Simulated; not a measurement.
Q: SnS in space group Pnma (No. 62; Sn on 4c, S on 4c) is relaxed with the unnamed program at the r²SCAN level (PAW). What lattice parameters of the conventional cell result?

A: a = 11.344 Å, b = 3.955 Å, c = 4.553 Å.

Q: Give the free coordinates with the occupied sites.

A: In one choice of origin and axes:

| atom | site | symmetry | x | y | z |
|---|---|---|---|---|---|
| Sn | 4c | .m. | 0.1209 | 0.2500 | 0.1357 |
| S | 4c | .m. | 0.3480 | 0.2500 | 0.0124 |

Q: Is it a metal or does it have a gap at this level?

A: A gap of 1.17 eV, indirect.

Measured, for comparison: gap (eV) 1.08 [compiled measured gap; temperature not stated; as given in Manish Kothakonda, Aaron D. Kaplan, Eric B. Isaacs et al., ACS Materials Au (2022), arXiv:2208.02841] against 1.17 (no spin–orbit coupling). The calculation is for a static lattice.

Symmetry was held in the r²SCAN relaxation. A crystal of weakly bound layers computed without a dispersion correction: the cell and the soft elastic constants depend strongly on that. Scalar-relativistic: spin–orbit coupling is off unless named, which matters more the heavier the elements.

Potentials: the later of the program's two PAW sets.
